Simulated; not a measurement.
# The cluster KCl2−: single points with varied inputs

Aim: run the cluster KCl2− under a spread of inputs, and see what each costs and gives.

The runs use an electronic-structure code, Gaussian basis; the settings change from run to run.

## (1) The molecule

The structure was relaxed beforehand with PBE0-D4 in a triple-zeta def2 set.

3 atoms, charge -1, spin multiplicity 1.

Atoms are counted from 1 here; the program's logs count them from 0.

Bond lengths: K1–Cl2 2.870 Å, K1–Cl3 2.870 Å. Angles: Cl2–K1–Cl3 179.9°.

## (2) BLYP/ANO-RCC-VTZP

This run has unrestricted orbitals, atoms shaken by 0.15 Å.

in.yaml

```yaml
crystal:
  periodic: [false, false, false]
  atoms:
    - {symbol: K, position_ang: [0.183027, -0.040750, 0.114952]}
    - {symbol: Cl, position_ang: [1.151074, 1.253413, 2.404246]}
    - {symbol: Cl, position_ang: [-1.208769, -1.288196, -2.228863]}
basis:
  gaussian: {orbitals: ANO-RCC-VTZP}
total_charge: -1
magnetization: {spin_polarized: true, initial_magnetization: 0}
hamiltonian: {xc: {name: BLYP}}
```

Run with:

```bash
> dft run in.yaml --threads 4 --pin off --events-out ev --progress --plain --max-ram 3916MiB
```

The program printed:

```text
Functional definition: BLYP
  name "BLYP"
  cite "Becke, Phys. Rev. A 38, 3098 (1988) doi:10.1103/PhysRevA.38.3098"
  cite "Lee, Yang & Parr, Phys. Rev. B 37, 785 (1988) doi:10.1103/PhysRevB.37.785"
  parameter beta = 0.0042
  parameter a = 0.04918
  parameter b = 0.132
  parameter c = 0.2533
  parameter d = 0.349
  exchange = b88_x(beta = beta)
  correlation = lyp_c(a = a, b = b, c = c, d = d)
1022 factors; their error is unknown
mean field evaluation 1: about -41517.8522 eV, gradient 4.3e0 eV
mean field evaluation 2: about -41517.8811 eV, gradient 2.3e0 eV
mean field evaluation 4: about -41517.8999 eV, gradient 1.6e-1 eV
mean field evaluation 8: about -41517.8807 eV, gradient 9.3e-3 eV
mean field -41517.88070977 eV, -1525.7539742538 hartree, gradient 2.6e-5 eV, S^2 0.000000; 0 other end points of the search recorded, 0 dependent functions left out
reference -41517.88102473 eV, -1525.7539858283 hartree; 27, 27 occupied and 79, 79 virtual orbitals, 1022 factors
Total energy: -41517.88102473 eV, -1525.7539858283 hartree
Relativity: scalar
```

It took 2.5 s on 4 threads of Arm Neoverse V1, shared host.

⟨S²⟩ 0.000.

## (3) B3LYP/def2-SVP

Options: atoms shaken by 0.08 Å, a point charge of 0.50 e beside it, D4 dispersion.

in.yaml

```yaml
crystal:
  periodic: [false, false, false]
  atoms:
    - {symbol: K, position_ang: [0.201029, -0.037357, 0.157652]}
    - {symbol: Cl, position_ang: [1.126751, 1.341890, 2.277443]}
    - {symbol: Cl, position_ang: [-1.238831, -1.220241, -2.245081]}
basis:
  gaussian: {orbitals: def2-SVP, point_charges: [{charge: 0.50, position_ang: [4.797, 0.526, -0.088]}]}
total_charge: -1
hamiltonian: {xc: {name: B3LYP}, dispersion: d4}
scf: {omitted_lower_state_checks: [starts]}
output: {forces: true}
```

Launched as before.

The program printed, shortened:

```text
Functional definition: B3LYP
  name "B3LYP"
  cite "Stephens, Devlin, Chabalowski & Frisch, J. Phys. Chem. 98, 11623 (1994) doi:10.1021/j100096a001"
  cite "Becke, Phys. Rev. A 38, 3098 (1988) doi:10.1103/PhysRevA.38.3098"
  cite "Lee, Yang & Parr, Phys. Rev. B 37, 785 (1988) doi:10.1103/PhysRevB.37.785"
  cite "Vosko, Wilk & Nusair, Can. J. Phys. 58, 1200 (1980) doi:10.1139/p80-159"
[...]
544 factors; integrals over basis functions are off by at most 2.5e-4 eV
[...]
mean field -41367.60611102 eV, -1520.2314846096 hartree, gradient 2.0e-5 eV, S^2 0.000000; 0 other end points of the search recorded, 0 dependent functions left out
[...]
reference -41367.60636645 eV, -1520.2314939964 hartree; 27, 27 occupied and 33, 33 virtual orbitals, 544 factors
Total energy: -41367.66907890 eV, -1520.2337986365 hartree
Atom 0 at     0.201029    -0.037357     0.157652 Å, force    -0.639670    -0.455747    -0.807439 eV/Å
Atom 1 at     1.126751     1.341890     2.277443 Å, force     0.435505     0.188862     0.242788 eV/Å
Atom 2 at    -1.238831    -1.220241    -2.245081 Å, force     0.388319     0.225957     0.461325 eV/Å
Dipole moment:     0.138270    -0.062210     0.199796 e Å
Checks for a lower state left out: starts
```

It took 0.7 s on 4 threads of Arm Neoverse V1, shared host.

Largest force 1.126 eV/Å.

## (4) SVWN5/def2-mTZVP

This run has multiplicity 3, atoms shaken by 0.15 Å.

in.yaml

```yaml
crystal:
  periodic: [false, false, false]
  atoms:
    - {symbol: K, position_ang: [-0.091047, -0.040945, 0.368565]}
    - {symbol: Cl, position_ang: [1.255395, 0.904318, 2.401453]}
    - {symbol: Cl, position_ang: [-1.292359, -1.380605, -2.217453]}
basis:
  gaussian: {orbitals: def2-mTZVP}
total_charge: -1
magnetization: {spin_polarized: true, initial_magnetization: 2}
hamiltonian: {xc: {name: SVWN5}}
scf: {omitted_lower_state_checks: [starts]}
```

Launched as before.

The program printed:

```text
Functional definition: SVWN5
  name "SVWN5"
  cite "Dirac, Proc. Camb. Phil. Soc. 26, 376 (1930) doi:10.1017/S0305004100016108"
  cite "Slater, Phys. Rev. 81, 385 (1951) doi:10.1103/PhysRev.81.385"
  cite "Vosko, Wilk & Nusair, Can. J. Phys. 58, 1200 (1980) doi:10.1139/p80-159"
  exchange = slater_x
  correlation = vwn5_c
these checks for a lower state are left out or cut short: starts
741 factors; their error is unknown
mean field evaluation 1: about -41241.2060 eV, gradient 1.7e1 eV
mean field evaluation 2: about -41232.2544 eV, gradient 3.9e1 eV
mean field evaluation 4: about -41240.9140 eV, gradient 1.5e1 eV
mean field evaluation 8: about -41243.9425 eV, gradient 4.7e-1 eV
mean field evaluation 16: about -41243.9206 eV, gradient 1.6e-5 eV
mean field -41243.92064465 eV, -1515.6861275574 hartree, gradient 1.3e-6 eV, S^2 2.000535; 0 other end points of the search recorded, 0 dependent functions left out
reference -41243.92068214 eV, -1515.6861289352 hartree; 28, 26 occupied and 34, 36 virtual orbitals, 741 factors
Total energy: -41243.92068214 eV, -1515.6861289352 hartree
Checks for a lower state left out: starts
```

It took 1.1 s on 4 threads of Arm Neoverse V1, shared host.

⟨S²⟩ 2.001.

## (5) LC-wPBE/STO-3G

This run has finite nuclei.

in.yaml

```yaml
crystal:
  periodic: [false, false, false]
  atoms:
    - {symbol: K, position_ang: [0.001687, 0.000406, -0.001093]}
    - {symbol: Cl, position_ang: [1.179690, 1.273686, 2.285957]}
    - {symbol: Cl, position_ang: [-1.181388, -1.274092, -2.284874]}
basis:
  gaussian: {orbitals: STO-3G, nuclear_model: gaussian}
total_charge: -1
hamiltonian: {xc: {name: LC-wPBE}}
scf: {omitted_lower_state_checks: [starts]}
output: {forces: true}
```

Same command.

The program printed, shortened:

```text
Functional definition: LC-wPBE
  name "LC-wPBE"
  cite "Vydrov & Scuseria, J. Chem. Phys. 125, 234109 (2006) doi:10.1063/1.2409292"
  cite "Heyd & Scuseria, J. Chem. Phys. 120, 7274 (2004) doi:10.1063/1.1668634"
  cite "Ernzerhof & Perdew, J. Chem. Phys. 109, 3313 (1998) doi:10.1063/1.476928"
  cite "Perdew, Burke & Ernzerhof, Phys. Rev. Lett. 77, 3865 (1996) doi:10.1103/PhysRevLett.77.3865"
  parent pbe
[...]
353 factors; integrals over basis functions are off by at most 4.2e-5 eV
151 factors; integrals over basis functions are off by at most 8.2e-6 eV
[...]
mean field -40921.69869830 eV, -1503.8446894389 hartree, gradient 4.9e-5 eV, S^2 0.000000; 0 other end points of the search recorded, 0 dependent functions left out
[...]
reference -40921.69869831 eV, -1503.8446894391 hartree; 27, 27 occupied and 4, 4 virtual orbitals, 353 factors
Total energy: -40921.69869831 eV, -1503.8446894391 hartree
Atom 0 at     0.001687     0.000406    -0.001093 Å, force    -0.002193    -0.000558     0.001317 eV/Å
Atom 1 at     1.179690     1.273686     2.285957 Å, force    -0.309632    -0.335020    -0.602201 eV/Å
Atom 2 at    -1.181388    -1.274092    -2.284874 Å, force     0.311825     0.335578     0.600884 eV/Å
Dipole moment:     0.002440     0.000588    -0.001567 e Å
Checks for a lower state left out: starts
```

It took 0.4 s on 4 threads of Arm Neoverse V1, shared host.

Largest force 0.756 eV/Å.

## (6) All runs side by side

```tsv
level	charge	multiplicity	geometry	functions	energy (eV)	time
BLYP/ANO-RCC-VTZP	-1	1	shaken	106	-41517.881	2.5 s
B3LYP/def2-SVP	-1	1	shaken, point charge	60	-41367.669	0.7 s
SVWN5/def2-mTZVP	-1	3	shaken	62	-41243.921	1.1 s
LC-wPBE/STO-3G	-1	1	relaxed	31	-40921.699	0.4 s
```

## (7) Summary of results

| quantity | value |
| --- | --- |
| runs | 4 |
| quickest | LC-wPBE/STO-3G, 0.4 s |
| slowest | BLYP/ANO-RCC-VTZP, 2.5 s |

The runs differ in state or geometry as well as level, so their energies can't be set against each other. Run time spans a factor of 6, from LC-wPBE/STO-3G to BLYP/ANO-RCC-VTZP. The jobs differ in tasks and options as well as level. At the PBE0-D4/def2-TZVPD geometry and in the same state, the sound runs without point charges leave forces up to 0.76 eV/Å (LC-wPBE/STO-3G).
